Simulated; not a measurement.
BaZrO3 (cubic perovskite, Pm-3m), plane-wave PAW LDA, all energies at zero smearing, with the estimated change up to a 700 eV cutoff added, with one set of potentials and settings (totals compare only within such a set). Cell of 5 atoms (1 Ba, 1 Zr, 3 O): -11532.418 eV.

| element | reference phase | E (eV/atom) |
|---|---|---|
| Ba | Im-3m, 1 atoms in the cell | -5779.5825 |
| Zr | P6/mmm, 3 atoms in the cell | -4077.4793 |
| O | C2/m, 4 atoms in the cell, spin-polarised | -552.6518 |

Formation energy per atom, worked out: (-11532.418 − 1×(-5779.5825) − 1×(-4077.4793) − 3×(-552.6518))/5 = -3.480 eV/atom (-336 kJ per mol of atoms), at 0 K, without zero-point energy or fitted corrections.

Measured, for comparison: ΔH_f (eV/atom) -3.69 [room temperature; 298 K; as given in arXiv:1811.08952] against -3.48. The calculation is for a static lattice.

The cell was relaxed with LDA under the symmetry of its start. At this level the phase is dynamically unstable (imaginary phonons). The run is not spin-polarised. The references are the lowest solids computed at this level, not always the standard phases (solids in place of the gases). Spin–orbit coupling is left out wherever it is not named.

Potentials: the later of the program's two PAW sets.
